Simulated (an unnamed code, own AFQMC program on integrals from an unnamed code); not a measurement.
# MgS2 (singlet): quantum Monte Carlo beside coupled cluster, cc-pVDZ, part 2 of 2

unnamed code, Gaussian basis, and an in-house AFQMC program on its integrals; all values are calculated; cc-pVDZ, frozen cores. The steps go on from the part before.

## (13) Free-projection AFQMC, CISD trial on RHF

It reads the integrals that the CCSD(T) run on this determinant wrote.

Launch:

```sh
> afqmc ham --method free --trial cisd --walkers 60 --time-step 0.03 --max-blocks 80 --target-error 0.00045 --factor-cut 1e-05 --seed 5579 --times 0,0.21,0.42,0.81,1.2,1.8,2.4,3 --taylor-order 8
```

What it wrote:

```text
orbitals 39  electrons 7 7  factors 286 of 548
reference energy -994.57819366 Eh
CCSD correlation -0.37855846 Eh in 15 cycles, weight of the determinant in the CISD state 0.5922
repeat  energy at the last time / Eh  error
    10  -994.989452  0.017655
    20  -994.992054  0.010483
    30  -994.994299  0.007025
    40  -994.994798  0.005794
    50  -994.997679  0.005118
    60  -994.996312  0.004638
    70  -994.997156  0.004222
    80  -994.997351  0.003804
time / (1/Eh)  energy / Eh  error  mean overlap
  0.00  -994.956809  0.001075  1.6879
  0.21  -994.970390  0.001211  1.6701
  0.42  -994.977089  0.001249  1.6761
  0.81  -994.985807  0.001537  1.6757
  1.20  -994.991275  0.001749  1.6925
  1.80  -994.993379  0.001953  1.7225
  2.40  -994.994608  0.001991  1.7770
  3.00  -994.997351  0.003804  1.7805
energy -994.997351 +/- 0.003804 Eh
```

Hardware: 1 thread of Arm Neoverse V1, shared host.

Energy -27075.2572 ± 0.1035 eV. The run doesn't count as converged. Caveats: remainder of the start not in the error; error above the target; other roots.

## (14) UHF

in.yaml

```yaml
crystal:
  periodic: [false, false, false]
  atoms:
    - {symbol: Mg, position_ang: [0.000000, 0.000000, 0.000000]}
    - {symbol: S, position_ang: [0.000000, 0.000000, -2.272493]}
    - {symbol: S, position_ang: [0.000000, 0.000000, 2.272493]}
basis:
  gaussian: {orbitals: cc-pVDZ}
magnetization: {spin_polarized: true, initial_magnetization: 0}
hamiltonian: {xc: hf}
output: {orbitals: {seedname: orbitals}}
```

Launch:

```sh
> dft run in.yaml --threads 1 --pin off --events-out ev --progress --plain --max-ram 1843MiB
```

What it wrote, cut to the lines that bear on the results:

```text
Functional definition: HF
  name "HF"
  cite "Fock, Z. Phys. 61, 126 (1930) doi:10.1007/BF01340294"
  parent pbe
[...]
548 factors; integrals over basis functions are off by at most 5.7e-4 eV
[...]
mean field -27067.98554113 eV, -994.7301212971 hartree, gradient 3.9e-6 eV, S^2 1.015226; 9 other end points of the search recorded, 0 dependent functions left out
reference -27067.98554113 eV, -994.7301212971 hartree; 22, 22 occupied and 32, 32 virtual orbitals, 548 factors
Total energy: -27067.98554113 eV, -994.7301212971 hartree
```

Wall time 3.9 s (1 thread of Arm Neoverse V1, shared host); peak memory 0.32 GiB.

From the report: ⟨S²⟩ of the determinant 1.015 (pure singlet: 0.00). The determinant is far from a pure spin state, so its energy mixes those of several spin states (harmless only where they are near-degenerate, as at dissociation).

## (15) CCSD(T) on UHF

in.yaml: that of step 14 with these lines changed.

```diff
@@ -9,3 +9,2 @@
 magnetization: {spin_polarized: true, initial_magnetization: 0}
-hamiltonian: {xc: hf}
-output: {orbitals: {seedname: orbitals}}
+correlation: {method: ccsd_t, electrons: outside_noble_gas, hamiltonian_folder: ham}
```

The command is unchanged.

What it wrote, cut to the lines that bear on the results:

```text
Functional definition: HF
  name "HF"
  cite "Fock, Z. Phys. 61, 126 (1930) doi:10.1007/BF01340294"
  parent pbe
[...]
548 factors; integrals over basis functions are off by at most 5.7e-4 eV
[...]
mean field -27067.98554113 eV, -994.7301212971 hartree, gradient 1.2e-6 eV, S^2 1.015226; 26 other end points of the search recorded, 0 dependent functions left out
determinant -27067.98554113 eV, -994.7301212971 hartree, with singles and doubles -27075.13325654 eV, -994.9927949935 hartree
determinant -27067.97075621 eV, -994.7295779612 hartree, with singles and doubles -27075.11577763 eV, -994.9921526552 hartree
determinant -27066.73916512 eV, -994.6843178233 hartree, with singles and doubles -27073.93152062 eV, -994.9486320130 hartree
determinant -27064.95518769 eV, -994.6187578619 hartree, with singles and doubles -27074.14710423 eV, -994.9565545645 hartree
[...]
determinant -27063.95466254 eV, -994.5819892412 hartree, with singles and doubles -27073.82423921 eV, -994.9446894937 hartree
determinant -27063.85137942 eV, -994.5781936564 hartree, with singles and doubles -27074.19445011 eV, -994.9582944933 hartree
determinant -27067.98554113 eV, -994.7301212971 hartree, with singles and doubles -27075.13358081 eV, -994.9928069101 hartree
determinant -27067.97075621 eV, -994.7295779612 hartree, with singles and doubles -27075.11604294 eV, -994.9921624052 hartree
15 core orbitals not correlated: weight in the atoms' cores, before any rotation towards them, 1.000 or more for the frozen orbitals, at most 0.000 for the correlated occupied ones
reference -27067.98554113 eV, -994.7301212971 hartree; 7, 7 occupied and 32, 32 virtual orbitals, 548 factors
second order -6.18148872 eV of doubles, -0.00000000 eV of singles
cycle   1  -7.14804649 eV  change   -6.8e-6 eV  update   5.0e-6
perturbative correction -0.15656351 eV, -0.0057536028 hartree
Total energy: -27075.29015113 eV, -994.9985607632 hartree
```

It took 21 s on 1 thread of Arm Neoverse V1, shared host; peak memory 0.32 GiB.

From the report: ⟨S²⟩ of the determinant 1.015 (pure singlet: 0.00); correlation -7.3046 eV; T1 0.013; largest double amplitude 0.03. The determinant is far from a pure spin state, so its energy mixes those of several spin states (harmless only where they are near-degenerate, as at dissociation).

This run also writes the integrals to the folder ham.

## (16) CCSDT(Q) on UHF

in.yaml: that of step 15 with these lines changed.

```diff
@@ -9,2 +9,2 @@
 magnetization: {spin_polarized: true, initial_magnetization: 0}
-correlation: {method: ccsd_t, electrons: outside_noble_gas, hamiltonian_folder: ham}
+correlation: {method: ccsdt_q, electrons: outside_noble_gas}
```

The command is unchanged.

What it wrote, cut to the lines that bear on the results:

```text
Functional definition: HF
  name "HF"
  cite "Fock, Z. Phys. 61, 126 (1930) doi:10.1007/BF01340294"
  parent pbe
[...]
1016 factors; integrals over basis functions are off by at most 1.4e-7 eV
[...]
mean field -27067.98563586 eV, -994.7301247782 hartree, gradient 1.3e-6 eV, S^2 1.015226; 26 other end points of the search recorded, 0 dependent functions left out
determinant -27067.98563586 eV, -994.7301247782 hartree, with singles and doubles -27075.13336755 eV, -994.9927990728 hartree
determinant -27067.97085166 eV, -994.7295814690 hartree, with singles and doubles -27075.11588920 eV, -994.9921567554 hartree
determinant -27066.73926606 eV, -994.6843215327 hartree, with singles and doubles -27073.93163877 eV, -994.9486363546 hartree
determinant -27064.95529879 eV, -994.6187619448 hartree, with singles and doubles -27074.14720954 eV, -994.9565584347 hartree
[...]
determinant -27063.85147747 eV, -994.5781972597 hartree, with singles and doubles -27074.19456269 eV, -994.9582986305 hartree
determinant -27067.98563586 eV, -994.7301247782 hartree, with singles and doubles -27075.13369223 eV, -994.9928110048 hartree
determinant -27067.97085166 eV, -994.7295814690 hartree, with singles and doubles -27075.11615443 eV, -994.9921665025 hartree
15 core orbitals not correlated: weight in the atoms' cores, before any rotation towards them, 1.000 or more for the frozen orbitals, at most 0.000 for the correlated occupied ones
reference -27067.98563586 eV, -994.7301247782 hartree; 7, 7 occupied and 32, 32 virtual orbitals, 1016 factors
second order -6.18151203 eV of doubles, -0.00000000 eV of singles
cycle   1  -6.91067790 eV  change   -7.3e-1 eV  update   7.3e-2
[...]
cycle  57  -7.33310520 eV  change   -4.5e-7 eV  update   1.4e-6
perturbative correction -0.01489912 eV, -0.0005475324 hartree
Total energy: -27075.33364017 eV, -995.0001589561 hartree
```

It took 1.7 min on 1 thread of Arm Neoverse V1, shared host; peak memory 0.53 GiB.

From the report: ⟨S²⟩ of the determinant 1.015 (pure singlet: 0.00); correlation -7.3480 eV; T1 0.014; largest double amplitude 0.04. The determinant is far from a pure spin state, so its energy mixes those of several spin states (harmless only where they are near-degenerate, as at dissociation).

## (17) Phaseless AFQMC, CISD trial on UHF

It reads the integrals that the CCSD(T) run on this determinant wrote.

Launch:

```sh
> afqmc ham --method phaseless --trial cisd --walkers 60 --populations 1 --least-time 40 --time-step 0.005 --steps-per-block 50 --equilibration-blocks 28 --max-blocks 300 --target-error 0.00045 --factor-cut 1e-05 --start spin_pure --seed 9608 --release-times 0.24,0.51,0.99,1.62,2.4 --release-step 0.03 --release-every 4 --taylor-order 6
```

What it wrote:

```text
orbitals 39  electrons 7 7  factors 286 of 548
reference energy -994.73012130 Eh
CCSD correlation -0.26268577 Eh in 15 cycles, weight of the determinant in the CISD state 0.8694
energy of the start -994.992456 Eh
 block  time / (1/Eh)  mean weight  energy / Eh
     1     0.250  0.9981  -994.986811
     2     0.500  0.9987  -994.989326
     3     0.750  1.0018  -994.993482
     4     1.000  0.9989  -994.994900
     5     1.250  0.9997  -994.996849
     6     1.500  1.0008  -994.996333
     7     1.750  0.9975  -994.996649
     8     2.000  1.0021  -994.997619
     9     2.250  1.0015  -994.999055
    10     2.500  0.9994  -994.999922
    13     3.250  1.0007  -995.000798
    17     4.250  0.9997  -995.000221
    21     5.250  0.9972  -994.999610
    25     6.250  0.9999  -994.994164
    29     7.250  1.0014  -994.995043
    33     8.250  1.0003  -994.999435
    37     9.250  0.9990  -995.001629
    41    10.250  0.9993  -994.999252
    45    11.250  0.9974  -995.000134
    49    12.250  0.9996  -994.996581
    53    13.250  0.9996  -994.998789
    57    14.250  1.0004  -995.000098
    61    15.250  1.0015  -995.001777
    65    16.250  0.9987  -994.997836
    69    17.250  0.9981  -995.001158
    73    18.250  1.0006  -994.998420
    77    19.250  1.0010  -995.000078
    81    20.250  0.9996  -994.997883
    85    21.250  0.9878  -995.003570
    89    22.250  1.0003  -994.995904
    93    23.250  1.0018  -994.999097
    97    24.250  0.9989  -994.997831
   101    25.250  0.9976  -994.996403
   105    26.250  1.0012  -994.999116
   109    27.250  0.9974  -994.995939
   113    28.250  0.9987  -995.000909
   117    29.250  0.9982  -994.999194
   121    30.250  0.9987  -995.010353
   125    31.250  1.0022  -994.994592
   129    32.250  1.0001  -995.002044
   133    33.250  1.0003  -995.001454
   137    34.250  1.0004  -994.996751
   141    35.250  1.0006  -995.000036
   145    36.250  1.0000  -995.002586
   149    37.250  1.0014  -995.000593
   153    38.250  0.9997  -994.996618
   157    39.250  0.9992  -994.997212
   161    40.250  1.0011  -995.000465
   165    41.250  1.0015  -994.989694
   169    42.250  1.0021  -995.002930
   173    43.250  0.9982  -994.996750
   177    44.250  0.9992  -994.996252
   181    45.250  0.9987  -994.998443
   185    46.250  1.0013  -994.992844
blocks merged  error / Eh  count
     1  0.000269  160
     2  0.000336  80
     4  0.000397  40
     8  0.000403  20
    16  0.000450  10
released: time / (1/Eh)  energy / Eh  error  mean overlap
  0.24  -994.999111  0.000562  1.0089
  0.51  -994.998964  0.000458  1.0112
  0.99  -994.998604  0.000964  1.0136
  1.62  -994.999830  0.000677  1.0249
  2.40  -995.000689  0.000961  1.0129
energy -994.999356 +/- 0.000403 Eh
```

Energy -27075.3118 ± 0.0110 eV. Caveats: constraint bias not in the error.

## (18) Phaseless AFQMC, single-determinant trial on UHF

It reads the integrals that the CCSD(T) run on this determinant wrote.

Launch:

```sh
> afqmc ham --method phaseless --trial hf --walkers 120 --populations 1 --least-time 40 --time-step 0.005 --steps-per-block 20 --equilibration-blocks 112 --max-blocks 600 --target-error 0.00135 --factor-cut 1e-05 --start spin_pure --seed 5849 --taylor-order 6
```

What it wrote:

```text
orbitals 39  electrons 7 7  factors 286 of 548
reference energy -994.73012130 Eh
CCSD correlation -0.26268577 Eh in 15 cycles, weight of the determinant in the CISD state 0.8694
energy of the start -994.730243 Eh
 block  time / (1/Eh)  mean weight  energy / Eh
     1     0.100  1.0033  -994.778625
     2     0.200  1.0010  -994.814636
     3     0.300  1.0014  -994.849699
     4     0.400  1.0017  -994.871711
     5     0.500  1.0021  -994.888309
     6     0.600  1.0016  -994.908630
     7     0.700  1.0017  -994.922147
     8     0.800  0.9996  -994.935955
     9     0.900  1.0005  -994.956887
    10     1.000  0.9994  -994.957653
    18     1.800  0.9990  -994.959392
    35     3.500  0.9998  -994.991103
    52     5.200  0.9998  -995.005239
    69     6.900  0.9996  -994.997500
    86     8.600  0.9990  -994.999092
   103    10.300  0.9970  -994.975510
   120    12.000  1.0007  -994.974383
   137    13.700  1.0033  -995.000278
   154    15.400  0.9982  -995.001166
   171    17.100  1.0000  -994.989164
   188    18.800  1.0017  -995.016066
   205    20.500  1.0010  -994.997357
   222    22.200  1.0015  -995.014889
   239    23.900  0.9992  -994.990562
   256    25.600  0.9973  -995.024310
   273    27.300  1.0008  -994.992764
   290    29.000  1.0027  -995.011624
   307    30.700  1.0007  -994.979303
   324    32.400  0.9960  -995.024751
   341    34.100  1.0014  -994.993383
   358    35.800  0.9991  -994.976592
   375    37.500  0.9986  -994.978219
   392    39.200  0.9985  -995.010802
   409    40.900  0.9984  -994.976681
   426    42.600  1.0030  -994.975552
   443    44.300  0.9992  -995.006707
   460    46.000  0.9996  -994.988114
   477    47.700  0.9992  -994.963093
   494    49.400  0.9994  -995.023531
   511    51.100  0.9988  -995.008183
   528    52.800  1.0002  -995.003323
   545    54.500  0.9969  -995.005082
   562    56.200  1.0000  -994.984939
   579    57.900  0.9989  -994.978404
   596    59.600  0.9994  -995.020462
   613    61.300  1.0001  -994.993413
   630    63.000  1.0002  -994.976500
   647    64.700  0.9994  -994.991640
   664    66.400  1.0001  -994.982183
   681    68.100  0.9999  -994.985508
   698    69.800  1.0004  -995.008033
blocks merged  error / Eh  count
     1  0.000682  600
     2  0.000906  300
     4  0.001200  150
     8  0.001486  75
    16  0.001823  37
    32  0.002011  18
    64  0.002043  9
energy -994.995529 +/- 0.002011 Eh
```

Energy -27075.2077 ± 0.0547 eV. Caveats: constraint bias not in the error.

## (19) Free-projection AFQMC, CISD trial on UHF

It reads the integrals that the CCSD(T) run on this determinant wrote.

Launch:

```sh
> afqmc ham --method free --trial cisd --walkers 60 --time-step 0.03 --max-blocks 80 --target-error 0.00045 --factor-cut 1e-05 --seed 5579 --times 0,0.21,0.42,0.81,1.2,1.8,2.4,3 --taylor-order 8
```

What it wrote:

```text
orbitals 39  electrons 7 7  factors 286 of 548
reference energy -994.73012130 Eh
CCSD correlation -0.26268577 Eh in 15 cycles, weight of the determinant in the CISD state 0.8694
repeat  energy at the last time / Eh  error
    10  -994.998033  0.001317
    20  -994.999069  0.000930
    30  -994.999498  0.000749
    40  -994.999895  0.000638
    50  -994.999677  0.000550
    60  -994.999892  0.000518
    70  -994.999968  0.000533
    80  -994.999807  0.000474
time / (1/Eh)  energy / Eh  error  mean overlap
  0.00  -994.993034  0.000187  1.1506
  0.21  -994.995588  0.000202  1.1523
  0.42  -994.997419  0.000224  1.1505
  0.81  -994.998500  0.000261  1.1586
  1.20  -994.998801  0.000291  1.1725
  1.80  -994.999499  0.000284  1.1798
  2.40  -994.999261  0.000438  1.2097
  3.00  -994.999807  0.000474  1.2196
energy -994.999807 +/- 0.000474 Eh
```

Energy -27075.3241 ± 0.0129 eV. Caveats: remainder of the start not in the error; start is not spin pure.

## (20) Free-projection AFQMC, first-order trial on UHF (settings varied)

It reads the integrals that the CCSD(T) run on this determinant wrote.

Launch:

```sh
> afqmc ham --method free --trial mp1 --walkers 100 --time-step 0.08 --max-blocks 60 --target-error 0.0009 --factor-cut 1e-05 --seed 8038 --times 0.0,0.16,0.4,0.8,1.2 --taylor-order 8
```

What it wrote:

```text
orbitals 39  electrons 7 7  factors 286 of 548
reference energy -994.73012130 Eh
CCSD correlation -0.26268577 Eh in 15 cycles, weight of the determinant in the CISD state 0.8694
repeat  energy at the last time / Eh  error
    10  -994.998306  0.001020
    20  -994.998640  0.000664
    30  -994.999014  0.000567
time / (1/Eh)  energy / Eh  error  mean overlap
  0.00  -994.992504  0.000415  1.1220
  0.16  -994.994950  0.000413  1.1149
  0.40  -994.997039  0.000406  1.1097
  0.80  -994.999095  0.000457  1.0987
  1.20  -994.999096  0.000556  1.0990
energy -994.999096 +/- 0.000556 Eh
```

Energy -27075.3047 ± 0.0151 eV. Caveats: remainder of the start not in the error; start is not spin pure.

## (21) AFQMC on the ladder

On the RHF determinant, counted from CCSDT(Q) (a yardstick, not exact):

| level | energy (eV) | from CCSDT(Q) (meV) | statistical error (meV) |
| --- | --- | --- | --- |
| HF | -27063.8514 | +11521.6 |  |
| MP2 | -27073.5919 | +1781.0 |  |
| CCSD | -27074.1525 | +1220.5 |  |
| CCSD(T) | -27075.5257 | -152.7 |  |
| CCSDT(Q) | -27075.3730 | 0.0 |  |
| Phaseless AFQMC, single-determinant trial, step 0.005, 120 walkers | -27073.4254 | +1947.6 | 107.5 |

On the UHF determinant, counted from CCSDT(Q) (a yardstick, not exact):

| level | energy (eV) | from CCSDT(Q) (meV) | statistical error (meV) |
| --- | --- | --- | --- |
| HF | -27067.9855 | +7348.1 |  |
| MP2 | -27074.1670 | +1166.6 |  |
| CCSD | -27075.1336 | +200.1 |  |
| CCSD(T) | -27075.2902 | +43.5 |  |
| CCSDT(Q) | -27075.3336 | 0.0 |  |
| Phaseless AFQMC, CISD trial, step 0.005, 60 walkers | -27075.3118 | +21.9 | 11.0 |
| Phaseless AFQMC, single-determinant trial, step 0.005, 120 walkers | -27075.2077 | +126.0 | 54.7 |
| Free-projection AFQMC, CISD trial, step 0.03, 60 walkers | -27075.3241 | +9.6 | 12.9 |
| Free-projection AFQMC, first-order trial, step 0.08, 100 walkers | -27075.3047 | +28.9 | 15.1 |

The functionals' totals stand on their own zeros and serve differences with other points: PBE -27102.319 eV; r2SCAN -27113.019 eV; PBE0 -27104.770 eV; B3LYP -27116.677 eV; wB97M-V -27113.832 eV; B2PLYP -27104.648 eV.

## (22) What came out

The summary covers parts 1 to 2.

```
                                                      quantity                value
                                  CCSD(T) on RHF from CCSDT(Q)           -152.7 meV
Phaseless AFQMC, single-determinant trial on RHF from CCSDT(Q)  +1947.6 ± 107.5 meV
                                  CCSD(T) on UHF from CCSDT(Q)            +43.5 meV
              Phaseless AFQMC, CISD trial on UHF from CCSDT(Q)     +21.9 ± 11.0 meV
Phaseless AFQMC, single-determinant trial on UHF from CCSDT(Q)    +126.0 ± 54.7 meV
        Free-projection AFQMC, CISD trial on UHF from CCSDT(Q)      +9.6 ± 12.9 meV
```

**Reading.** On UHF the phaseless walk with the CISD trial lies +21.9 meV from CCSDT(Q), within three error bars. Free projection has no constraint; at the last time it gives +9.6 ± 12.9 meV, and from a start that isn't spin pure other spins can mix in. Error bars are statistical and leave out the constraint, the time step and what remains of the start.
